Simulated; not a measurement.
# BSiH (singlet): PBE, r2SCAN, PBE0, B3LYP, r2SCAN0, wB97M-V, B2PLYP, RKS PBE0 over vertical spin and charge gaps and displaced geometries, cc-pVTZ, part 2 of 3

Gaussian basis; cc-pVTZ, all electrons in the functionals, frozen cores in the correlation of double hybrids and RPA. Earlier steps stand in the parts before.

## Step 13: PBE0, displaced geometry v2

Contents of in.yaml:

```yaml
crystal:
  periodic: [false, false, false]
  atoms:
    - {symbol: Si, position_ang: [0.084376, 0.005225, 0.169228]}
    - {symbol: B, position_ang: [-0.080498, 0.013599, -1.857734]}
    - {symbol: H, position_ang: [-0.003878, -0.018825, 1.688506]}
basis:
  gaussian: {orbitals: cc-pVTZ}
magnetization: {spin_polarized: true, initial_magnetization: 0}
hamiltonian: {xc: {name: PBE0}}
output: {forces: true, orbitals: {seedname: orbitals}}
```

Launch:

```
$ dft run in.yaml --threads 1 --pin off --events-out ev --progress --plain --max-ram 2393MiB
```

The log of the run (excerpt; [...] marks lines left out):

```text
Functional definition: PBE0
  name "PBE0"
  cite "Adamo & Barone, J. Chem. Phys. 110, 6158 (1999) doi:10.1063/1.478522"
  cite "Perdew, Burke & Ernzerhof, Phys. Rev. Lett. 77, 3865 (1996) doi:10.1103/PhysRevLett.77.3865"
  parent pbe
[...]
556 factors; their error is unknown
[...]
mean field -8559.69177405 eV, -314.5628707290 hartree, gradient 1.1e-10 eV, S^2 1.032142; 9 other end points of the search recorded, 0 dependent functions left out
[...]
reference -8559.69179745 eV, -314.5628715887 hartree; 10, 10 occupied and 68, 68 virtual orbitals, 556 factors
Total energy: -8559.69179745 eV, -314.5628715887 hartree
Atom 0 at     0.084376     0.005225     0.169228 Å, force     0.380867     0.033987    -0.185383 eV/Å
Atom 1 at    -0.080498     0.013599    -1.857734 Å, force    -0.152215    -0.015987     0.293537 eV/Å
Atom 2 at    -0.003878    -0.018825     1.688506 Å, force    -0.228652    -0.018000    -0.108154 eV/Å
Dipole moment:     0.014878    -0.003851     0.465472 e Å
```

Run time: 28 s. Hardware: 1 thread of Arm Neoverse V2, shared host.

From the report: ⟨S²⟩ of the determinant 1.032 (pure singlet: 0.00). The determinant is far from a pure spin state, so its energy mixes those of several spin states (harmless only where they are near-degenerate, as at dissociation).

From charge 0, singlet: -0.6 kcal/mol.

Orbitals, density, ELF and potential are computed afterwards from the orbital file.

Frontier orbitals at PBE0/cc-pVTZ (alpha spin), with the share of their density that lies nearest to each atom:

```csv
orbital,energy (eV),lies on
HOMO-1,-6.83,B2 67 %; Si1 21 %; H3 12 %
HOMO,-6.54,Si1 60 %; B2 32 %; H3 8 %
LUMO,-3.66,Si1 54 %; B2 38 %; H3 8 %
```

ELF in a plane through or near 3 of the atoms.

Ten even steps from ' ' (0.00) to '@' (1.00):
```
                          ....                          
                      ..::----::..                      
                    ..::==****==::..                    
                    ..==**####**--......::------..      
              ......::++##%%%%##++::::--++**##**==::    
            ::::::::--++##%%%%%%**--::==**%%%%%%**--    
          --**####**++++****%%%%##++==**%%@@@@@@%%**    
        ::**@@@@@@@@##==::..--**##**++**%%@@@@@@@@%%::  
        ++%%@@@@@@@@%%::::++::--%%%%--::==@@@@@@@@@@--  
      ..**@@@@@@@@@@@@..**##++::##%%--##--##@@@@@@@@==  
      ..**@@@@@@@@@@@@..==%%--::%%%%--%%--##@@@@@@@@==  
      ..++@@@@@@@@@@@@==  ....++%%%%::..--%%@@@@@@@@==  
        --%%@@@@@@@@%%**--::++######****%%@@@@@@@@%%::  
        ..++%%@@%%%%**++++**####**++**##@@@@@@@@@@##..  
          ..++++++==----==**##**++--==**%%%%@@%%##==    
            ::----::::::==****++==::--++##%%%%%%**--    
                    ....--====--::..::--==++++==::      
                        ..::::::..    ....::::..        
                          ....                          
                                                        
```
The map spans 8.9 Å across and 5.4 Å up, centred on the molecule. Atoms in the plane (x, y in Å): Si1 (-0.2, 0.1), B2 (1.9, 0.0), H3 (-1.7, 0.0).

log10 of the density (e/Å³) in the same plane.

Values, 10 rows by 14 columns:
```
-4.0 -4.0 -4.0 -3.7 -3.2 -2.8 -2.5 -2.5 -2.6 -2.9 -3.1 -3.3 -3.7 -4.0
-4.0 -4.0 -3.8 -3.1 -2.6 -2.1 -1.8 -1.8 -1.9 -2.2 -2.3 -2.5 -2.9 -3.6
-4.0 -3.9 -3.1 -2.4 -1.9 -1.4 -1.1 -1.0 -1.2 -1.4 -1.4 -1.8 -2.3 -3.0
-4.0 -3.5 -2.7 -1.8 -1.3 -0.9 -0.6 -0.5 -0.7 -0.9 -0.8 -1.2 -1.8 -2.7
-4.0 -3.2 -2.3 -1.1 -0.4 -0.3  0.5  0.3 -0.3 -0.3 -0.2 -0.7 -1.4 -2.4
-4.0 -3.1 -2.1 -0.9  0.0 -0.1  0.8  0.5 -0.2  0.5  0.8 -0.6 -1.3 -2.3
-4.0 -3.3 -2.4 -1.3 -0.8 -0.6 -0.5 -0.5 -0.5 -0.5 -0.4 -0.9 -1.6 -2.5
-4.0 -3.6 -2.9 -2.1 -1.6 -1.3 -1.1 -1.0 -1.1 -1.1 -1.1 -1.5 -2.0 -2.8
-4.0 -4.0 -3.3 -2.6 -2.3 -1.9 -1.7 -1.6 -1.7 -1.7 -1.7 -2.0 -2.5 -3.2
-4.0 -4.0 -4.0 -3.4 -3.0 -2.7 -2.4 -2.3 -2.4 -2.5 -2.6 -2.8 -3.1 -3.8
```
The map spans 8.9 Å across and 5.4 Å up, centred on the molecule. Atoms in the plane (x, y in Å): Si1 (-0.2, 0.1), B2 (1.9, 0.0), H3 (-1.7, 0.0).

On the surface of density 0.002 e/bohr³ the electrostatic potential runs from -1.00 V near B2 to 1.23 V near Si1.

The spin density lies nearest to Si1 56 % (both signs); B2 37 % (both signs); H3 6 % (both signs).

## Step 14: B3LYP, charge 0, singlet

Contents of in.yaml:

```yaml
crystal:
  periodic: [false, false, false]
  atoms:
    - {symbol: Si, position_ang: [0.000000, 0.000000, 0.174230]}
    - {symbol: B, position_ang: [0.000000, 0.000000, -1.864326]}
    - {symbol: H, position_ang: [0.000000, 0.000000, 1.690095]}
basis:
  gaussian: {orbitals: cc-pVTZ}
magnetization: {spin_polarized: true, initial_magnetization: 0}
hamiltonian: {xc: {name: B3LYP}}
```

The command is unchanged.

The log of the run (excerpt; [...] marks lines left out):

```text
Functional definition: B3LYP
  name "B3LYP"
  cite "Stephens, Devlin, Chabalowski & Frisch, J. Phys. Chem. 98, 11623 (1994) doi:10.1021/j100096a001"
  cite "Becke, Phys. Rev. A 38, 3098 (1988) doi:10.1103/PhysRevA.38.3098"
  cite "Lee, Yang & Parr, Phys. Rev. B 37, 785 (1988) doi:10.1103/PhysRevB.37.785"
  cite "Vosko, Wilk & Nusair, Can. J. Phys. 58, 1200 (1980) doi:10.1139/p80-159"
[...]
556 factors; their error is unknown
[...]
mean field -8564.72456006 eV, -314.7478222035 hartree, gradient 7.3e-6 eV, S^2 1.007554; 7 other end points of the search recorded, 0 dependent functions left out
reference -8564.72475719 eV, -314.7478294476 hartree; 10, 10 occupied and 68, 68 virtual orbitals, 556 factors
Total energy: -8564.72475719 eV, -314.7478294476 hartree
```

Run time: 5.5 s. Hardware: 1 thread of Arm Neoverse V2, shared host.

From the report: ⟨S²⟩ of the determinant 1.008 (pure singlet: 0.00). The determinant is far from a pure spin state, so its energy mixes those of several spin states (harmless only where they are near-degenerate, as at dissociation).

## Step 15: B3LYP, charge 1, doublet

in.yaml: that of step 14 with these lines changed.

```diff
@@ -8,3 +8,4 @@
   gaussian: {orbitals: cc-pVTZ}
-magnetization: {spin_polarized: true, initial_magnetization: 0}
+total_charge: 1
+magnetization: {spin_polarized: true, initial_magnetization: 1}
 hamiltonian: {xc: {name: B3LYP}}
```

Launched as before.

The log of the run (excerpt; [...] marks lines left out):

```text
Functional definition: B3LYP
  name "B3LYP"
  cite "Stephens, Devlin, Chabalowski & Frisch, J. Phys. Chem. 98, 11623 (1994) doi:10.1021/j100096a001"
  cite "Becke, Phys. Rev. A 38, 3098 (1988) doi:10.1103/PhysRevA.38.3098"
  cite "Lee, Yang & Parr, Phys. Rev. B 37, 785 (1988) doi:10.1103/PhysRevB.37.785"
  cite "Vosko, Wilk & Nusair, Can. J. Phys. 58, 1200 (1980) doi:10.1139/p80-159"
[...]
556 factors; their error is unknown
[...]
mean field -8556.21478331 eV, -314.4350936758 hartree, gradient 2.8e-5 eV, S^2 1.401451; 14 other end points of the search recorded, 0 dependent functions left out
reference -8556.21498096 eV, -314.4351009396 hartree; 10, 9 occupied and 68, 69 virtual orbitals, 556 factors
Total energy: -8556.21498096 eV, -314.4351009396 hartree
```

Run time: 8 s. Hardware: 1 thread of Arm Neoverse V2, shared host.

From the report: ⟨S²⟩ of the determinant 1.401 (pure doublet: 0.75). The determinant is far from a pure spin state, so its energy mixes those of several spin states (harmless only where they are near-degenerate, as at dissociation).

From charge 0, singlet: +196.2 kcal/mol.

## Step 16: B3LYP, displaced geometry v1

Contents of in.yaml:

```yaml
crystal:
  periodic: [false, false, false]
  atoms:
    - {symbol: Si, position_ang: [-0.015433, -0.009008, 0.195870]}
    - {symbol: B, position_ang: [-0.016266, -0.025151, -1.853839]}
    - {symbol: H, position_ang: [0.031698, 0.034159, 1.657969]}
basis:
  gaussian: {orbitals: cc-pVTZ}
magnetization: {spin_polarized: true, initial_magnetization: 0}
hamiltonian: {xc: {name: B3LYP}}
```

Same command.

The log of the run (excerpt; [...] marks lines left out):

```text
Functional definition: B3LYP
  name "B3LYP"
  cite "Stephens, Devlin, Chabalowski & Frisch, J. Phys. Chem. 98, 11623 (1994) doi:10.1021/j100096a001"
  cite "Becke, Phys. Rev. A 38, 3098 (1988) doi:10.1103/PhysRevA.38.3098"
  cite "Lee, Yang & Parr, Phys. Rev. B 37, 785 (1988) doi:10.1103/PhysRevB.37.785"
  cite "Vosko, Wilk & Nusair, Can. J. Phys. 58, 1200 (1980) doi:10.1139/p80-159"
[...]
556 factors; their error is unknown
[...]
mean field -8564.70326192 eV, -314.7470395110 hartree, gradient 2.4e-6 eV, S^2 1.008593; 14 other end points of the search recorded, 0 dependent functions left out
reference -8564.70345901 eV, -314.7470467542 hartree; 10, 10 occupied and 68, 68 virtual orbitals, 556 factors
Total energy: -8564.70345901 eV, -314.7470467542 hartree
```

Wall time 14 s (1 thread of Arm Neoverse V2, shared host).

From the report: ⟨S²⟩ of the determinant 1.009 (pure singlet: 0.00). The determinant is far from a pure spin state, so its energy mixes those of several spin states (harmless only where they are near-degenerate, as at dissociation).

From charge 0, singlet: +0.5 kcal/mol.

## Step 17: B3LYP, displaced geometry v2

Contents of in.yaml:

```yaml
crystal:
  periodic: [false, false, false]
  atoms:
    - {symbol: Si, position_ang: [0.084376, 0.005225, 0.169228]}
    - {symbol: B, position_ang: [-0.080498, 0.013599, -1.857734]}
    - {symbol: H, position_ang: [-0.003878, -0.018825, 1.688506]}
basis:
  gaussian: {orbitals: cc-pVTZ}
magnetization: {spin_polarized: true, initial_magnetization: 0}
hamiltonian: {xc: {name: B3LYP}}
```

Same command.

The log of the run (excerpt; [...] marks lines left out):

```text
Functional definition: B3LYP
  name "B3LYP"
  cite "Stephens, Devlin, Chabalowski & Frisch, J. Phys. Chem. 98, 11623 (1994) doi:10.1021/j100096a001"
  cite "Becke, Phys. Rev. A 38, 3098 (1988) doi:10.1103/PhysRevA.38.3098"
  cite "Lee, Yang & Parr, Phys. Rev. B 37, 785 (1988) doi:10.1103/PhysRevB.37.785"
  cite "Vosko, Wilk & Nusair, Can. J. Phys. 58, 1200 (1980) doi:10.1139/p80-159"
[...]
556 factors; their error is unknown
[...]
mean field -8564.74891158 eV, -314.7487171051 hartree, gradient 2.5e-6 eV, S^2 1.018839; 9 other end points of the search recorded, 0 dependent functions left out
reference -8564.74910856 eV, -314.7487243442 hartree; 10, 10 occupied and 68, 68 virtual orbitals, 556 factors
Total energy: -8564.74910856 eV, -314.7487243442 hartree
```

It took 24 s on 1 thread of Arm Neoverse V2, shared host.

From the report: ⟨S²⟩ of the determinant 1.019 (pure singlet: 0.00). The determinant is far from a pure spin state, so its energy mixes those of several spin states (harmless only where they are near-degenerate, as at dissociation).

From charge 0, singlet: -0.6 kcal/mol.

## Step 18: r2SCAN0, charge 0, singlet

Contents of in.yaml:

```yaml
crystal:
  periodic: [false, false, false]
  atoms:
    - {symbol: Si, position_ang: [0.000000, 0.000000, 0.174230]}
    - {symbol: B, position_ang: [0.000000, 0.000000, -1.864326]}
    - {symbol: H, position_ang: [0.000000, 0.000000, 1.690095]}
basis:
  gaussian: {orbitals: cc-pVTZ}
magnetization: {spin_polarized: true, initial_magnetization: 0}
hamiltonian: {xc: {name: r2SCAN0}}
```

Launched as before.

The log of the run (excerpt; [...] marks lines left out):

```text
Functional definition: r2SCAN0
  name "r2SCAN0"
  cite "Bursch, Neugebauer, Ehlert & Grimme, J. Chem. Phys. 156, 134105 (2022) doi:10.1063/5.0086040"
  cite "Furness, Kaplan, Ning, Perdew & Sun, J. Phys. Chem. Lett. 11, 8208 (2020) doi:10.1021/acs.jpclett.0c02405"
  cite "Furness, Kaplan, Ning, Perdew & Sun, J. Phys. Chem. Lett. 11, 9248 (2020) doi:10.1021/acs.jpclett.0c03077"
  parent r2scan
[...]
556 factors; their error is unknown
[...]
mean field -8562.65494249 eV, -314.6717651606 hartree, gradient 1.7e-5 eV, S^2 1.018154; 8 other end points of the search recorded, 0 dependent functions left out
reference -8562.65495119 eV, -314.6717654803 hartree; 10, 10 occupied and 68, 68 virtual orbitals, 556 factors
Total energy: -8562.65495119 eV, -314.6717654803 hartree
```

Run time: 16 s. Hardware: 1 thread of Arm Neoverse V2, shared host.

From the report: ⟨S²⟩ of the determinant 1.018 (pure singlet: 0.00). The determinant is far from a pure spin state, so its energy mixes those of several spin states (harmless only where they are near-degenerate, as at dissociation).

## Step 19: r2SCAN0, displaced geometry v2

Contents of in.yaml:

```yaml
crystal:
  periodic: [false, false, false]
  atoms:
    - {symbol: Si, position_ang: [0.084376, 0.005225, 0.169228]}
    - {symbol: B, position_ang: [-0.080498, 0.013599, -1.857734]}
    - {symbol: H, position_ang: [-0.003878, -0.018825, 1.688506]}
basis:
  gaussian: {orbitals: cc-pVTZ}
magnetization: {spin_polarized: true, initial_magnetization: 0}
hamiltonian: {xc: {name: r2SCAN0}}
```

The command is unchanged.

The log of the run (excerpt; [...] marks lines left out):

```text
Functional definition: r2SCAN0
  name "r2SCAN0"
  cite "Bursch, Neugebauer, Ehlert & Grimme, J. Chem. Phys. 156, 134105 (2022) doi:10.1063/5.0086040"
  cite "Furness, Kaplan, Ning, Perdew & Sun, J. Phys. Chem. Lett. 11, 8208 (2020) doi:10.1021/acs.jpclett.0c02405"
  cite "Furness, Kaplan, Ning, Perdew & Sun, J. Phys. Chem. Lett. 11, 9248 (2020) doi:10.1021/acs.jpclett.0c03077"
  parent r2scan
[...]
556 factors; their error is unknown
[...]
mean field -8562.69475756 eV, -314.6732283372 hartree, gradient 6.0e-6 eV, S^2 1.080011; 10 other end points of the search recorded, 0 dependent functions left out
reference -8562.69476624 eV, -314.6732286563 hartree; 10, 10 occupied and 68, 68 virtual orbitals, 556 factors
Total energy: -8562.69476624 eV, -314.6732286563 hartree
```

Run time: 44 s. Hardware: 1 thread of Arm Neoverse V2, shared host.

From the report: ⟨S²⟩ of the determinant 1.080 (pure singlet: 0.00). The determinant is far from a pure spin state, so its energy mixes those of several spin states (harmless only where they are near-degenerate, as at dissociation).

From charge 0, singlet: -0.9 kcal/mol.

## Step 20: wB97M-V, charge 0, singlet

Contents of in.yaml:

```yaml
crystal:
  periodic: [false, false, false]
  atoms:
    - {symbol: Si, position_ang: [0.000000, 0.000000, 0.174230]}
    - {symbol: B, position_ang: [0.000000, 0.000000, -1.864326]}
    - {symbol: H, position_ang: [0.000000, 0.000000, 1.690095]}
basis:
  gaussian: {orbitals: cc-pVTZ}
magnetization: {spin_polarized: true, initial_magnetization: 0}
hamiltonian: {xc: {name: wB97M-V}}
output: {forces: true, orbitals: {seedname: orbitals}}
```

Launched as before.

The log of the run:

```text
Functional definition: wB97M-V
  name "wB97M-V"
  cite "Mardirossian & Head-Gordon, J. Chem. Phys. 144, 214110 (2016) doi:10.1063/1.4952647"
  cite "Becke, J. Chem. Phys. 107, 8554 (1997) doi:10.1063/1.475007"
  cite "Vydrov & Van Voorhis, J. Chem. Phys. 133, 244103 (2010) doi:10.1063/1.3521275"
  # Of w^i u^j: cxij and so on, Table III.
  parameter omega = 0.3/bohr
  parameter cx = 0.15
  parameter cx01 = 1.007
  parameter cx10 = 0.259
  parameter css00 = 0.443
  parameter css04 = -1.437
  parameter css10 = -4.535
  parameter css20 = -3.390
  parameter css43 = 4.278
  parameter cos00 = 1.000
  parameter cos10 = 1.358
  parameter cos20 = 2.924
  parameter cos21 = -8.812
  parameter cos60 = -1.390
  parameter cos61 = 9.142
  parameter b = 6.0
  parameter c = 0.01
  gx(w, u) = 1 - cx + cx01*u + cx10*w
  gss(w, u) = css00 + css04*u^4 + css10*w + css20*w^2 + css43*w^4*u^3
  gos(w, u) = cos00 + cos10*w + (cos20 + cos21*u)*w^2 + (cos60 + cos61*u)*w^6
  exchange = spin_sum(e_x_unif_sr(omega)*gx(b97_w, b97_u_x)) + cx*exact_x_sr(omega) + exact_x_lr(omega)
  correlation = spin_sum(e_c_pw_mod_same_spin*gss(b97_w, b97_u_same))
      + integral(e_c_pw_mod_opposite_spin*gos(b97_w_opposite, b97_u_opposite)) + vv10(b, c)
556 factors; their error is unknown
112 factors; integrals over basis functions are off by at most 1.3e-4 eV
mean field evaluation 1: about -8562.2091 eV, gradient 4.7e0 eV
mean field evaluation 2: about -8562.3919 eV, gradient 1.9e0 eV
mean field evaluation 4: about -8562.4333 eV, gradient 2.9e-1 eV
mean field evaluation 8: about -8562.4458 eV, gradient 1.0e-1 eV
mean field evaluation 16: about -8562.5138 eV, gradient 4.7e-1 eV
mean field evaluation 32: about -8562.4216 eV, gradient 3.3e-1 eV
mean field evaluation 64: about -8562.5069 eV, gradient 1.5e0 eV
mean field -8562.86869883 eV, -314.6796205610 hartree, gradient 1.4e-5 eV, S^2 1.002025; 6 other end points of the search recorded, 0 dependent functions left out
the calculation of the forces begins
reference -8562.86873231 eV, -314.6796217916 hartree; 10, 10 occupied and 68, 68 virtual orbitals, 556 factors
Total energy: -8562.86873231 eV, -314.6796217916 hartree
Atom 0 at     0.000000     0.000000     0.174230 Å, force     0.000000    -0.000000     0.068544 eV/Å
Atom 1 at     0.000000     0.000000    -1.864326 Å, force    -0.000000     0.000000     0.214396 eV/Å
Atom 2 at     0.000000     0.000000     1.690095 Å, force    -0.000000    -0.000000    -0.282940 eV/Å
Dipole moment:     0.000000    -0.000000     0.469187 e Å
```

Wall time 20 s (1 thread of Arm Neoverse V2, shared host).

From the report: ⟨S²⟩ of the determinant 1.002 (pure singlet: 0.00). The determinant is far from a pure spin state, so its energy mixes those of several spin states (harmless only where they are near-degenerate, as at dissociation).

## Step 21: wB97M-V, charge 1, doublet

in.yaml: that of step 20 with these lines changed.

```diff
@@ -8,4 +8,5 @@
   gaussian: {orbitals: cc-pVTZ}
-magnetization: {spin_polarized: true, initial_magnetization: 0}
+total_charge: 1
+magnetization: {spin_polarized: true, initial_magnetization: 1}
 hamiltonian: {xc: {name: wB97M-V}}
-output: {forces: true, orbitals: {seedname: orbitals}}
+output: {orbitals: {seedname: orbitals}}
```

The command is unchanged.

The log of the run (excerpt; [...] marks lines left out):

```text
Functional definition: wB97M-V
  name "wB97M-V"
  cite "Mardirossian & Head-Gordon, J. Chem. Phys. 144, 214110 (2016) doi:10.1063/1.4952647"
  cite "Becke, J. Chem. Phys. 107, 8554 (1997) doi:10.1063/1.475007"
  cite "Vydrov & Van Voorhis, J. Chem. Phys. 133, 244103 (2010) doi:10.1063/1.3521275"
  # Of w^i u^j: cxij and so on, Table III.
[...]
  gx(w, u) = 1 - cx + cx01*u + cx10*w
[...]
      + integral(e_c_pw_mod_opposite_spin*gos(b97_w_opposite, b97_u_opposite)) + vv10(b, c)
556 factors; their error is unknown
112 factors; integrals over basis functions are off by at most 1.3e-4 eV
[...]
mean field -8554.52842169 eV, -314.3731210294 hartree, gradient 8.6e-6 eV, S^2 0.915134; 7 other end points of the search recorded, 0 dependent functions left out
reference -8554.52845813 eV, -314.3731223688 hartree; 10, 9 occupied and 68, 69 virtual orbitals, 556 factors
Total energy: -8554.52845813 eV, -314.3731223688 hartree
```

Run time: 18 s. Hardware: 1 thread of Arm Neoverse V2, shared host.

From the report: ⟨S²⟩ of the determinant 0.915 (pure doublet: 0.75).

From charge 0, singlet: +192.3 kcal/mol.

## Step 22: wB97M-V, displaced geometry v1

Contents of in.yaml:

```yaml
crystal:
  periodic: [false, false, false]
  atoms:
    - {symbol: Si, position_ang: [-0.015433, -0.009008, 0.195870]}
    - {symbol: B, position_ang: [-0.016266, -0.025151, -1.853839]}
    - {symbol: H, position_ang: [0.031698, 0.034159, 1.657969]}
basis:
  gaussian: {orbitals: cc-pVTZ}
magnetization: {spin_polarized: true, initial_magnetization: 0}
hamiltonian: {xc: {name: wB97M-V}}
output: {forces: true, orbitals: {seedname: orbitals}}
```

Same command.

The log of the run:

```text
Functional definition: wB97M-V
  name "wB97M-V"
  cite "Mardirossian & Head-Gordon, J. Chem. Phys. 144, 214110 (2016) doi:10.1063/1.4952647"
  cite "Becke, J. Chem. Phys. 107, 8554 (1997) doi:10.1063/1.475007"
  cite "Vydrov & Van Voorhis, J. Chem. Phys. 133, 244103 (2010) doi:10.1063/1.3521275"
  # Of w^i u^j: cxij and so on, Table III.
  parameter omega = 0.3/bohr
  parameter cx = 0.15
  parameter cx01 = 1.007
  parameter cx10 = 0.259
  parameter css00 = 0.443
  parameter css04 = -1.437
  parameter css10 = -4.535
  parameter css20 = -3.390
  parameter css43 = 4.278
  parameter cos00 = 1.000
  parameter cos10 = 1.358
  parameter cos20 = 2.924
  parameter cos21 = -8.812
  parameter cos60 = -1.390
  parameter cos61 = 9.142
  parameter b = 6.0
  parameter c = 0.01
  gx(w, u) = 1 - cx + cx01*u + cx10*w
  gss(w, u) = css00 + css04*u^4 + css10*w + css20*w^2 + css43*w^4*u^3
  gos(w, u) = cos00 + cos10*w + (cos20 + cos21*u)*w^2 + (cos60 + cos61*u)*w^6
  exchange = spin_sum(e_x_unif_sr(omega)*gx(b97_w, b97_u_x)) + cx*exact_x_sr(omega) + exact_x_lr(omega)
  correlation = spin_sum(e_c_pw_mod_same_spin*gss(b97_w, b97_u_same))
      + integral(e_c_pw_mod_opposite_spin*gos(b97_w_opposite, b97_u_opposite)) + vv10(b, c)
556 factors; their error is unknown
112 factors; integrals over basis functions are off by at most 1.2e-4 eV
mean field evaluation 1: about -8562.2038 eV, gradient 4.7e0 eV
mean field evaluation 2: about -8562.3885 eV, gradient 1.6e0 eV
mean field evaluation 4: about -8562.4234 eV, gradient 2.9e-1 eV
mean field evaluation 8: about -8562.4357 eV, gradient 9.6e-2 eV
mean field evaluation 16: about -8562.4359 eV, gradient 7.6e-5 eV
mean field evaluation 32: about -8562.8592 eV, gradient 5.1e-6 eV
mean field evaluation 64: about -8562.4359 eV, gradient 3.6e-3 eV
mean field evaluation 96: about -8562.8592 eV, gradient 2.7e-6 eV
mean field -8562.85924536 eV, -314.6792731524 hartree, gradient 3.5e-11 eV, S^2 1.002286; 14 other end points of the search recorded, 0 dependent functions left out
the calculation of the forces begins
reference -8562.85927879 eV, -314.6792743809 hartree; 10, 10 occupied and 68, 68 virtual orbitals, 556 factors
Total energy: -8562.85927879 eV, -314.6792743809 hartree
Atom 0 at    -0.015433    -0.009008     0.195870 Å, force    -0.074259    -0.057630    -0.937284 eV/Å
Atom 1 at    -0.016266    -0.025151    -1.853839 Å, force     0.022922     0.018141     0.335630 eV/Å
Atom 2 at     0.031698     0.034159     1.657969 Å, force     0.051337     0.039489     0.601654 eV/Å
Dipole moment:     0.005638     0.007479     0.479564 e Å
```

It took 2.3 min on 1 thread of Arm Neoverse V2, shared host.

From the report: ⟨S²⟩ of the determinant 1.002 (pure singlet: 0.00). The determinant is far from a pure spin state, so its energy mixes those of several spin states (harmless only where they are near-degenerate, as at dissociation).

From charge 0, singlet: +0.2 kcal/mol.

(Continued in part 3 of 3.)
